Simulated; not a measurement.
Q: MoSe$_{2}$ in space group P6_3/mmc (No. 194; Mo on 2c, Se on 4f) is relaxed with r²SCAN in a plane-wave PAW code. What lattice parameters of the conventional cell result?

A: a = 3.320 Å, c = 13.643 Å.

Q: Give the free coordinates with the occupied sites.

A: In one choice of origin and axes:

```json
[
 {"atom": "Mo", "site": "2c", "symmetry": "-6m2", "x": "0.3333", "y": "0.6667", "z": "0.2500"},
 {"atom": "Se", "site": "4f", "symmetry": "3m.", "x": "0.6667", "y": "0.3333", "z": "0.1288"}
]
```

Q: Is it a metal or does it have a gap at this level?

A: A gap of 1.19 eV, indirect.

Measured, for comparison: gap (eV) 1.09 [bulk 2H; room temperature; as given in Carlos M. O. Bastos, Rafael Besse, Juarez L. F. Da Silva et al., Physical Review Materials (2019), arXiv:1903.08112] against 1.19 (no spin–orbit coupling); a (Å) 3.289 [room temperature; 300 K; as given in arXiv:1605.07067] against 3.320; c (Å) 12.927 [room temperature; 300 K; as given in arXiv:1605.07067] against 13.643. The calculation is for a static lattice.

The cell was relaxed with r²SCAN under the symmetry of its start. The run is not spin-polarised. A crystal of weakly bound layers computed without a dispersion correction: the cell and the soft elastic constants depend strongly on that. Scalar-relativistic: spin–orbit coupling is off unless named, which matters more the heavier the elements.

Potentials: the later of the program's two PAW sets.
